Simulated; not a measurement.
**NH3O (triplet): trial inputs and their diagnosis at distance O1–H3 along a hydrogen transfer = 1.111 Å**

1 input is run for NH3O (triplet) as typed; the log has to tell whether the result can be used and what must change.

Method: the settings change from run to run; program: unnamed code, Gaussian basis.

## Step 1: What is computed

The geometry derives from fragments relaxed apart (PBE0/def2-TZVP) and kept rigid, so it is no stationary point. A hydrogen atom is moved between rigid fragments.

5 atoms, charge 0, spin multiplicity 3.

Atoms are counted from 1 here; the program's logs count them from 0.

Bond lengths: O1–H2 0.960 Å, O1–H3 1.111 Å, H3–N4 1.153 Å, N4–H5 1.040 Å. Angles: H2–O1–H3 105.1°, O1–H3–N4 180.0°, H3–N4–H5 105.0°.

## Step 2: Attempt 1

in.yaml

```yaml
crystal:
  periodic: [false, false, false]
  atoms:
    - {symbol: O, position_ang: [-1.063669, 0.002370, 0.000000]}
    - {symbol: H, position_ang: [-1.312978, 0.928945, 0.000000]}
    - {symbol: H, position_ang: [0.047331, 0.002370, 0.000000]}
    - {symbol: N, position_ang: [1.200331, 0.002370, 0.000000]}
    - {symbol: H, position_ang: [1.469413, -1.001857, 0.000000]}
basis:
  gaussian: {orbitals: cc-pVDZ}
magnetization: {spin_polarized: false, initial_magnetization: 2}
correlation: {method: sc_nevpt2, electrons: valence, active_space: {window: {electrons: 2, orbitals: 3}}}
output: {forces: true}
```

Started as:

```sh
$ dft run in.yaml --threads 1 --pin off --events-out ev --progress --plain --max-ram 2393MiB
```

Standard output:

```text
Functional definition: HF
  name "HF"
  cite "Fock, Z. Phys. 61, 126 (1930) doi:10.1007/BF01340294"
  parent pbe
  exchange = exact_x
  correlation = 0
397 factors; integrals over basis functions are off by at most 1.4e-3 eV
mean field evaluation 1: about -3560.2502 eV, gradient 3.0e1 eV
mean field evaluation 2: about -3560.2768 eV, gradient 3.0e1 eV
mean field evaluation 4: about -3562.2423 eV, gradient 4.5e0 eV
mean field evaluation 8: about -3562.3390 eV, gradient 7.2e-1 eV
mean field evaluation 16: about -3562.3458 eV, gradient 2.8e-6 eV
mean field evaluation 32: about -3560.8902 eV, gradient 9.4e-1 eV
mean field -3562.34579679 eV, -130.9137933874 hartree, gradient 2.8e-6 eV, S^2 2.000000; 4 other end points of the search recorded, 0 dependent functions left out
reference -3562.34579679 eV, -130.9137933874 hartree; 10, 8 occupied and 33, 35 virtual orbitals, 397 factors
state -3562.34579679 eV, -130.9137933874 hartree
state -3562.34579679 eV, -130.9137933874 hartree; corrected -3571.66519174 eV, -131.2562748348 hartree
WARN: 1 active orbitals are nearly empty or full. The corrections depend on them more than the energy does, and are more stable in an active space without them
the calculation of the forces begins
Error: an active orbital is full or empty, and SC-NEVPT2 has no forces then: leave it out of the active space
```

Run time: 1.1 s. Hardware: 1 thread of Arm Neoverse V1, shared host.

**Diagnosis.** The run stopped with an error. It says: «an active orbital is full or empty, and SC-NEVPT2 has no forces then: leave it out of the active space». Cure: drop the forces, or choose an active space whose orbitals are all partly filled.

## Step 3: How the runs ended

| attempt | level | ended | cause | time |
| --- | --- | --- | --- | --- |
| 1 | NEVPT2(2,3)/cc-pVDZ | stopped by an error | an active orbital is full or empty, and SC-NEVPT2 has no forces then: leave it out of the active space | 1.1 s |

1 stopped by an error.
